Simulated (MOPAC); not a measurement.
A run for MOPAC: AM1 on CH4S (SMILES CS), a point of a torsion scan.

```
AM1 1SCF PRECISE CHARGE=0 THREADS=1
CH4S

C     -0.51515490 1     0.01713470 1    -0.01425992 1
S      1.16397390 1     0.73671925 1    -0.11882602 1
H     -0.62046171 1    -0.46502968 1     0.95297235 1
H     -1.23741121 1     0.82264250 1    -0.10702648 1
H     -0.65190086 1    -0.70327096 1    -0.81026227 1
H      1.57470531 1     0.04809673 1    -1.17873660 1
```

The log:

```
*******************************************************************************
 **                                                                           **
 **                              MOPAC v23.2.5                                **
 **                                                                           **
 *******************************************************************************
 ** MOPAC's Digital Object Identifier: https://doi.org/10.5281/zenodo.6511958 **
 **                                                                           **
 ** Please cite the open-source release paper for use of this MOPAC version:  **
 ** J. E. Moussa and J. J. P. Stewart (2026)                                  **
 ** MOPAC: An open-source semiempirical molecular orbital program             **
 ** J. Open Source Softw., 11(119), 8025, https://doi.org/10.21105/joss.08025 **
 *******************************************************************************

                              AM1 CALCULATION RESULTS

 *******************************************************************************
 *  AM1        - The AM1 Hamiltonian to be used
 *
 *
 *
 *                 CHARGE ON SYSTEM = 0
 *
 *
 *
 *  PRECISE    - TIGHTER CRITERIA TO BE USED
 *  1SCF       - DO 1 SCF AND THEN STOP
 *  THREADS=1  - MULTI-THREADING NOT USED
 *  T=         - A TIME OF 172800.0 SECONDS REQUESTED
 *  DUMP=N     - RESTART FILE WRITTEN EVERY 7200.0 SECONDS REQUESTED
 *******************************************************************************
AM1 1SCF PRECISE CHARGE=0 THREADS=1
 CH4S

   ATOM   CHEMICAL          X               Y               Z
  NUMBER   SYMBOL      (ANGSTROMS)     (ANGSTROMS)     (ANGSTROMS)

     1       C         -0.51515490  *   0.01713470  *  -0.01425992  *
     2       S          1.16397390  *   0.73671925  *  -0.11882602  *
     3       H         -0.62046171  *  -0.46502968  *   0.95297235  *
     4       H         -1.23741121  *   0.82264250  *  -0.10702648  *
     5       H         -0.65190086  *  -0.70327096  *  -0.81026227  *
     6       H          1.57470531  *   0.04809673  *  -1.17873660  *



          CARTESIAN COORDINATES

    NO.       ATOM           X           Y           Z

     1         C         -0.5152      0.0171     -0.0143
     2         S          1.1640      0.7367     -0.1188
     3         H         -0.6205     -0.4650      0.9530
     4         H         -1.2374      0.8226     -0.1070
     5         H         -0.6519     -0.7033     -0.8103
     6         H          1.5747      0.0481     -1.1787

  H: (AM1): M.J.S. DEWAR ET AL, J. AM. CHEM. SOC. 107 3902-3909 (1985)
  C: (AM1): M.J.S. DEWAR ET AL, J. AM. CHEM. SOC. 107 3902-3909 (1985)
  S: (AM1): M.J.S. DEWAR, Y-C YUAN, INORGANIC CHEMISTRY, 29, 3881:3890,  (1990)

           Empirical Formula: C H4 S  =     6 atoms



      MOLECULAR POINT GROUP   :   Cs


      RHF CALCULATION, NO. OF DOUBLY OCCUPIED LEVELS = 7


 -------------------------------------------------------------------------------
 AM1 1SCF PRECISE CHARGE=0 THREADS=1
 CH4S



     1SCF WAS SPECIFIED, SO BFGS WAS NOT USED
     SCF FIELD WAS ACHIEVED


                              AM1 CALCULATION
                                                       MOPAC v23.2.5 Linux




          FINAL HEAT OF FORMATION =         -1.73239 KCAL/MOL =      -7.24832 KJ/MOL


          COSMO AREA              =         82.93 SQUARE ANGSTROMS
          COSMO VOLUME            =         66.08 CUBIC ANGSTROMS

          IONIZATION POTENTIAL    =          8.999697 EV
          HOMO LUMO ENERGIES (EV) =         -9.000  0.780
          NO. OF FILLED LEVELS    =          7
          MOLECULAR WEIGHT        =         48.1026         POINT GROUP:  Cs

          MOLECULAR DIMENSIONS (Angstroms)

            Atom       Atom       Distance
            H     6    H     4     3.10749
            S     2    H     5     2.18064
            H     4    H     3     1.68449


          SCF CALCULATIONS        =          1





   ATOM   CHEMICAL          X               Y               Z
  NUMBER   SYMBOL      (ANGSTROMS)     (ANGSTROMS)     (ANGSTROMS)

     1       C         -0.51515490  *   0.01713470  *  -0.01425992  *
     2       S          1.16397390  *   0.73671925  *  -0.11882602  *
     3       H         -0.62046171  *  -0.46502968  *   0.95297235  *
     4       H         -1.23741121  *   0.82264250  *  -0.10702648  *
     5       H         -0.65190086  *  -0.70327096  *  -0.81026227  *
     6       H          1.57470531  *   0.04809673  *  -1.17873660  *

                             CARTESIAN COORDINATES

   1    C       -0.515154900     0.017134700    -0.014259920
   2    S        1.163973900     0.736719250    -0.118826020
   3    H       -0.620461710    -0.465029680     0.952972350
   4    H       -1.237411210     0.822642500    -0.107026480
   5    H       -0.651900860    -0.703270960    -0.810262270
   6    H        1.574705310     0.048096730    -1.178736600


           Empirical Formula: C H4 S  =     6 atoms



      MOLECULAR POINT GROUP   :   Cs


                  EIGENVALUES
 -30.05633 -18.51450 -15.31695 -14.64872 -13.60114 -11.59570  -8.99970   0.77960
   1.61723   3.95278   4.05324   4.56565


              NET ATOMIC CHARGES AND DIPOLE CONTRIBUTIONS

  ATOM NO.   TYPE          CHARGE      No. of ELECS.   s-Pop       p-Pop
    1          C          -0.279582        4.2796     1.23126     3.04832
    2          S          -0.058226        6.0582     1.88162     4.17660
    3          H           0.104396        0.8956     0.89560
    4          H           0.104574        0.8954     0.89543
    5          H           0.093145        0.9069     0.90685
    6          H           0.035693        0.9643     0.96431
 DIPOLE           X         Y         Z       TOTAL
 POINT-CHG.    -0.588    -0.355    -0.088     0.693
 HYBRID        -0.576    -0.964    -0.822     1.391
 SUM           -1.164    -1.319    -0.910     1.981


          ATOMIC ORBITAL ELECTRON POPULATIONS

     Atom    s        px        py        pz
    1  C   1.23126   0.95904   1.03589   1.05339
    2  S   1.88162   1.17293   1.58121   1.42246
    3  H   0.89560
    4  H   0.89543
    5  H   0.90685
    6  H   0.96431

 **********************
 *                    *
 * JOB ENDED NORMALLY *
 *                    *
 **********************




 == MOPAC DONE ==
```

The run finished.

Cost: around 0.03 core-seconds (rough).
